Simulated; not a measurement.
## Band gap of chalcopyrite CuInS2: levels of theory against measurement

Reference value: 1.55 eV (measured, temperature not stated, not corrected to a static lattice, direct or pseudo-direct at Γ; as tabulated in Ghosh et al. (2024), arXiv:2401.16805).

Which of these levels comes closest to the reference?
A. r²SCAN-D4
B. LDA
C. r²SCAN0
D. PBE

C, r²SCAN0

```csv
level (code),value (eV),cell (Å³/atom),difference (eV)
LDA,0.03,20.11,-1.52
PBE,0.00,21.84,-1.55
r²SCAN-D4,0.39,20.97,-1.16
r²SCAN0,2.24,21.22,+0.69
```

Closest of the ranked levels: r²SCAN0 (+0.69 eV). Once the reference is moved by up to 0.15 eV (a margin picked here for doubts on the reference and the settings, and for temperature and zero-point motion) and values within 0.03 eV count as equal, the farthest can be PBE (-1.55 eV) or LDA (-1.52 eV). Every level misses the reference by more than 0.5 eV. No gap at all, against the measurement: PBE.

Density-functional gaps are differences of (generalised) Kohn–Sham levels of a static lattice; semilocal ones lie below quasiparticle gaps as a rule. Measured gaps hold zero-point and thermal shifts unless a correction is named. Spin–orbit coupling is included only where a level's name says +SOC; with heavier elements it mostly lowers gaps and can invert bands. A gap of zero means that the bands touch or overlap; how far they overlap is not shown.  Values are at the level's own relaxed cell; r²SCAN0 at the measured cell. Cutoffs and k meshes differ between the levels. The program's density-functional and Hartree–Fock values are scalar-relativistic unless marked +SOC, with PAW data made under PBE.

Differences are worked out from the printed values.
